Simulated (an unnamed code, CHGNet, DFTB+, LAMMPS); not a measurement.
## How well does each level of theory give the elastic constant C44 of fcc Ni?

Reference value: 132 GPa (measured, 0 K, low-temperature values given for 0 K; zero-point effects included; as tabulated in Li et al. (2021), arXiv:2102.01972).

Q: Put these levels in order of the elastic constant C44 that they give for fcc Ni, smallest first: CHGNet 0.3.0 (CHGNet), GFN1-xTB (DFTB+), Lennard-Jones jacobson2022 (LAMMPS), PBEsol (unnamed code).

A: GFN1-xTB (17.2 GPa), CHGNet 0.3.0 (102 GPa), PBEsol (154 GPa), Lennard-Jones jacobson2022 (425 GPa)

Unless a cell is named, each level is at its own relaxed cell (Lennard-Jones jacobson2022 10.80, GFN1-xTB 14.02, CHGNet 0.3.0 10.75, PBEsol 10.38 Å³/atom).

Differences against the reference: Lennard-Jones jacobson2022 +222 %, GFN1-xTB -87 %, CHGNet 0.3.0 -23 %, PBEsol +16.7 %.

The measured value isn't corrected to a static lattice, so vibrations enter the comparison. Spin-polarised runs: PBEsol (parallel moments). GFN1-xTB: the relaxed volume lies over a fifth from the starting cell. GFN1-xTB: the method was fitted mainly to molecules. Each level is taken at its own relaxed cell. The unnamed code's density-functional and Hartree–Fock values are scalar-relativistic unless marked +SOC, with PAW data made under PBE.

Empirical potentials (Lennard-Jones jacobson2022) are fitted to chosen data, which need not cover the solid at hand: agreement can be built in, and what lay outside the fit can be far off. Machine-learned potentials (CHGNet 0.3.0) are trained on DFT data, which may include these solids.

Differences are worked out from the printed values.
